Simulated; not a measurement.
CdS (wurtzite, P6_3mc), r²SCAN in a plane-wave PAW code, all energies at zero smearing, with the estimated change up to a 700 eV cutoff added, with one set of potentials and settings (totals compare only within such a set). Cell of 4 atoms (2 Cd, 2 S): -18351.365 eV.

| element | reference phase | E (eV/atom) |
|---|---|---|
| Cd | P6_3/mmc, 2 atoms in the cell | -8268.2565 |
| S | P2/c, 32 atoms in the cell | -905.8150 |

Formation energy per atom, worked out: (-18351.365 − 2×(-8268.2565) − 2×(-905.8150))/4 = -0.805 eV/atom (-78 kJ per mol of atoms), at 0 K, without zero-point energy or fitted corrections.

Measured, for comparison: ΔH_f (eV/atom) -0.78 [room temperature; 298 K; as given in Yubo Zhang, Daniil A. Kitchaev, Julia Yang et al., npj Computational Materials (2018), doi:10.1038/s41524-018-0065-z] against -0.81. The calculation is for a static lattice.

The cell was relaxed with r²SCAN under the symmetry of its start. The references are the lowest solids computed at this level, not always the standard phases.

Potentials: the earlier of the program's two PAW sets. The files were generated under PBE; for other functionals the program regenerates the frozen cores, and for LDA and PBEsol the local potential too.
